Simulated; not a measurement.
# CH2Al (quartet): inputs that go wrong at distance Al1–C2 = 2.110 Å

3 inputs are run for CH2Al (quartet) as typed; the log has to tell whether the result can be used and what must change.

Program: an electronic-structure code, Gaussian basis. Level of theory: the settings change from run to run. These are calculated values, not measurements.

18 further runs of the same task are left out: 15 that didn't finish, 3 set aside as unsound or not needed.

## 1. The geometry

The geometry derives from a PBE0/def2-TZVP stationary point (not a proven minimum). One bond is set to the value named and the two fragments are kept rigid.

4 atoms, charge 0, spin multiplicity 4.

Atoms are counted from 1 here; the program's logs count them from 0.

Bond lengths: Al1–C2 2.110 Å, Al1–H3 1.580 Å, Al1–H4 1.580 Å. Angles: C2–Al1–H3 117.7°, C2–Al1–H4 117.7°, H3–Al1–H4 124.6°.

## 2. Input 1

in.yaml reads:

```yaml
crystal:
  periodic: [false, false, false]
  atoms:
    - {symbol: Al, position_ang: [0.000000, 0.000000, 0.581859]}
    - {symbol: C, position_ang: [0.000000, 0.000000, -1.528141]}
    - {symbol: H, position_ang: [0.000000, 1.398998, 1.316834]}
    - {symbol: H, position_ang: [0.000000, -1.398998, 1.316834]}
basis:
  gaussian: {orbitals: 6-31G}
correlation: {method: sc_nevpt2, electrons: outside_noble_gas, active_space: {window: {electrons: 5, orbitals: 5}}}
accuracy: high
magnetization: {spin_polarized: true, initial_magnetization: 3}
```

On the command line:

```
dft run in.yaml --threads 1 --pin off --events-out ev --progress --plain --max-ram 2393MiB
```

The program printed:

```text
Error: invalid value for `correlation.active_space`: it starts from restricted Hartree–Fock orbitals; set hamiltonian.xc: hf without magnetization.spin_polarized
```

Wall time 0.03 s (1 thread of Arm Neoverse N1, shared host).

Diagnosis: The run was refused. An active space is asked on unrestricted orbitals. Fix: drop spin_polarized: true.

## 3. Input 2

in.yaml reads:

```yaml
crystal:
  periodic: [false, false, false]
  atoms:
    - {symbol: Al, position_ang: [0.000000, 0.000000, 0.581859]}
    - {symbol: C, position_ang: [0.000000, 0.000000, -1.528141]}
    - {symbol: H, position_ang: [0.000000, 1.398998, 1.316834]}
    - {symbol: H, position_ang: [0.000000, -1.398998, 1.316834]}
basis:
  gaussian: {orbitals: STO-3G}
correlation: {method: fic_mrcisd_q, electrons: valence, active_space: {window: {electrons: 5, orbitals: 5}}}
accuracy: high
magnetization: {spin_polarized: true, initial_magnetization: 3}
```

The command is unchanged.

The program printed:

```text
Error: invalid value for `correlation.active_space`: it starts from restricted Hartree–Fock orbitals; set hamiltonian.xc: hf without magnetization.spin_polarized
```

It took 0.03 s on 1 thread of Arm Neoverse N1, shared host.

What is wrong: The run was refused. An active space is asked on unrestricted orbitals. To mend it, drop spin_polarized: true.

## 4. Input 3

in.yaml reads:

```yaml
crystal:
  periodic: [false, false, false]
  atoms:
    - {symbol: Al, position_ang: [0.000000, 0.000000, 0.581859]}
    - {symbol: C, position_ang: [0.000000, 0.000000, -1.528141]}
    - {symbol: H, position_ang: [0.000000, 1.398998, 1.316834]}
    - {symbol: H, position_ang: [0.000000, -1.398998, 1.316834]}
basis:
  gaussian: {orbitals: 6-31G}
magnetization: {spin_polarized: false, initial_magnetization: 3}
correlation: {method: sc_nevpt2, electrons: all, active_space: {window: {electrons: 5, orbitals: 5}, states: [{multiplicity: 4, irrep: E1u, weights: [1]}]}}
accuracy: high
```

Launched as before.

The program printed:

```text
Functional definition: HF
  name "HF"
  cite "Fock, Z. Phys. 61, 126 (1930) doi:10.1007/BF01340294"
  parent pbe
  exchange = exact_x
  correlation = 0
608 factors; integrals over basis functions are off by at most 3.1e-9 eV
mean field evaluation 1: about -7638.1879 eV, gradient 8.8e0 eV
mean field evaluation 2: about -7638.1912 eV, gradient 8.8e0 eV
mean field evaluation 4: about -7639.6015 eV, gradient 1.9e0 eV
mean field evaluation 8: about -7639.7018 eV, gradient 1.2e-1 eV
mean field -7639.70202229 eV, -280.7538709430 hartree, gradient 9.8e-9 eV, S^2 3.750000; 0 other end points of the search recorded, 0 dependent functions left out
reference -7639.70202229 eV, -280.7538709430 hartree; 12, 9 occupied and 14, 17 virtual orbitals, 608 factors
Error: the irrep E1u is not accepted for these orbitals, which take A1, B1, B2, A2, or 1 to 4
```

It took 0.42 s on 1 thread of Arm Neoverse N1, shared host.

What is wrong: The run stopped with an error. The symmetry label isn't in the molecule's group. Cure: name an irrep that the log lists.

## 5. How the runs ended

| input | level | ended | cause | time |
| --- | --- | --- | --- | --- |
| 1 | NEVPT2(5,5)/6-31G | refused | an active space is asked on unrestricted orbitals | 0.03 s |
| 2 | MRCISD+Q(5,5)/STO-3G | refused | an active space is asked on unrestricted orbitals | 0.03 s |
| 3 | NEVPT2(5,5)/6-31G | stopped by an error | the symmetry label isn't in the molecule's group | 0.42 s |

2 refused, 1 stopped by an error.
